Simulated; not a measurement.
With DFT-r²SCAN with PAW potentials, Pb in the fcc (Cu type) structure (Fm-3m) relaxes to a = 4.996 Å. Pb has 12 nearest neighbours from 3.53 Å (cuboctahedral).

Electronic character: metallic (no gap). Gap from r²SCAN with spin–orbit coupling: none (metallic).

The bulk modulus is 44.0 GPa. The relaxed-ion elastic constants in GPa are C11 = 50.4, C12 = 40.8, C44 = 16.0. The elastic constants imply a Debye temperature near 101 K.

Measured, for comparison: a (Å) 4.902 [static lattice; 0 K; as given in Gábor I. Csonka, John P. Perdew, Adrienn Ruzsinszky et al., Physical Review B (2009), arXiv:0903.4037] against 4.996; B₀ (GPa) 47.0 [static lattice; 0 K; as given in H. Levämäki, M. P. J. Punkkinen, K. Kokko et al., Physical Review B (2014), arXiv:1402.3671] against 44.0; C11 (GPa) 50.0 [temperature not stated; as given in Tobias Brink, Lena Langenohl, Hanna Bishara et al., Physical review. B. (2023), arXiv:2211.14170] against 50.4. The calculation is for a static lattice.

The cell was relaxed with r²SCAN under the symmetry of its start. As this level gives no gap, shear constants depend on the k-mesh and smearing (Fermi–Dirac, 0.1 eV here). Spin–orbit coupling is left out wherever it is not named.

Potentials: the later of the program's two PAW sets.
